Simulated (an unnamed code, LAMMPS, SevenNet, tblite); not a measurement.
# How well does each level of theory give the lattice parameter a of zinc-blende CdTe?

Reference value: 6.48 Å (measured, room temperature, not corrected to a static lattice; as tabulated in Lucero et al. (2012), arXiv:1111.4515).

```csv
level (code),value (Å),difference (%)
BOP CdZnTe_v2.bop.table (LAMMPS),6.485,+0.08
GFN1-xTB (tblite),6.646,+2.56
SevenNet-0 (SevenNet),6.630,+2.31
LDA (unnamed code),6.409,-1.10
PBE (unnamed code),6.618,+2.13
PBE-D4 (unnamed code),6.514,+0.52
rVV10 (unnamed code),6.620,+2.16
r²SCAN+rVV10 (unnamed code),6.518,+0.59
HSE06 (unnamed code),6.563,+1.28
```

Leaving aside BOP CdZnTe_v2.bop.table, which can be fitted to such values or carry a doubt: The reference is not for a static lattice or low temperature, so close values are not ranked against it. Off by more than 1.25 % (a bound picked here): GFN1-xTB (+2.56 %), SevenNet-0 (+2.31 %), PBE (+2.13 %), rVV10 (+2.16 %), HSE06 (+1.28 %).

The reference has no zero-point or thermal correction, while the calculations are for a static lattice, so the differences are not the levels' errors alone. A static lattice is as a rule a little smaller than the measured one.  BOP CdZnTe_v2.bop.table: the potential file covers more elements than this solid holds. GFN1-xTB: the method was fitted mainly to molecules. GFN1-xTB: this level closes the gap of the solid. GFN1-xTB: the run uses a supercell at the zone centre in place of a k mesh. Cutoffs and k meshes differ between the levels. The unnamed code's density-functional and Hartree–Fock values are scalar-relativistic unless marked +SOC, with PAW data made under PBE.

Empirical potentials (BOP CdZnTe_v2.bop.table) are fitted to chosen data, which need not cover the solid at hand: agreement can be built in, and what lay outside the fit can be far off. Machine-learned potentials (SevenNet-0) are trained on DFT data, which may include these solids.

Differences are worked out from the printed values.

The unnamed code is a program for electronic structure.
